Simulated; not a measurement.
**Question.** CaB6 in space group Pm-3m (No. 221; Ca on 1a, B on 6f) is relaxed with DFT-PBE with PAW potentials. What lattice parameters of the conventional cell result?

**Answer.** a = 4.148 Å.

**Question.** Give the free coordinates with the occupied sites.

**Answer.** In one choice of origin and axes:

```tsv
atom	site	symmetry	x	y	z
Ca	1a	m-3m	0.0000	0.0000	0.0000
B	6f	4m.m	0.2018	0.5000	0.5000
```

**Question.** Is it a metal or does it have a gap at this level?

**Answer.** No gap at this level.

Measured, for comparison: gap (eV) 1.00 [temperature not stated; as given in Zhigang Wu, D. J. Singh, R. E. Cohen, Physical Review B (2004), arXiv:cond-mat/0401246] against 0.00; a (Å) 4.151 [temperature not stated; as given in David J. Singh, Physical Review B (2010), arXiv:1009.1807] against 4.148. The calculation is for a static lattice.

The cell was relaxed with PBE under the symmetry of its start.

Potentials: the later of the program's two PAW sets.
